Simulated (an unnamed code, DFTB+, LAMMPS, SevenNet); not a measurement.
**α-quartz (SiO2), elastic constant C33**

Reference value: 105 GPa (measured, 298 K, no zero-point or thermal correction, C14's sign depends on the axes; as tabulated in Xie et al. (2023), arXiv:2212.00284).

Task: What do ionic model catlow1992, DFTB Si–O set cp2k-nonscc-sid, SevenNet-0, LDA, PBE, r²SCAN, HSE06 give, and how far is each from the reference?

Result: 
| level (code) | value (GPa) | cell (Å³/atom) | difference (%) |
|---|---|---|---|
| ionic model catlow1992 (shell model, LAMMPS) | 116 | 12.02 | +10.5 |
| DFTB Si–O set cp2k-nonscc-sid (DFTB+) | 71.3 | 12.29 | -32 |
| SevenNet-0 | 93.0 | 13.37 | -11.4 |
| LDA (unnamed code) | 99.8 | 12.22 | -5.0 |
| PBE (unnamed code) | 90.0 | 13.38 | -14.3 |
| r²SCAN (unnamed code) | 106 | 12.62 | +1.0 |
| HSE06 (unnamed code) | 94.0 | 13.07 | -10.5 |

The reference is not for a static lattice or low temperature, so close values are not ranked against it. Off by more than 25 %, or 35 % on the side where a correction would as a rule narrow the miss (bounds picked here): DFTB Si–O set cp2k-nonscc-sid (-32 %).

The measured value isn't corrected to a static lattice, so vibrations enter the comparison. A static lattice is as a rule stiffer than a warm one, by over a tenth in soft solids.  DFTB Si–O set cp2k-nonscc-sid: this tight-binding set is not self-consistent in the charges. Each level is taken at its own relaxed cell. Cutoffs differ between the levels. The unnamed code's density-functional and Hartree–Fock values are scalar-relativistic unless marked +SOC, with PAW data made under PBE.

Empirical potentials (ionic model catlow1992) are fitted to chosen data: where that held the value shown, agreement is built in, and what lay outside the fit can be far off. Machine-learned potentials (SevenNet-0) are trained on DFT data: a solid inside that data is no test of them.

Differences are worked out from the printed values.

The unnamed code is a first-principles code.
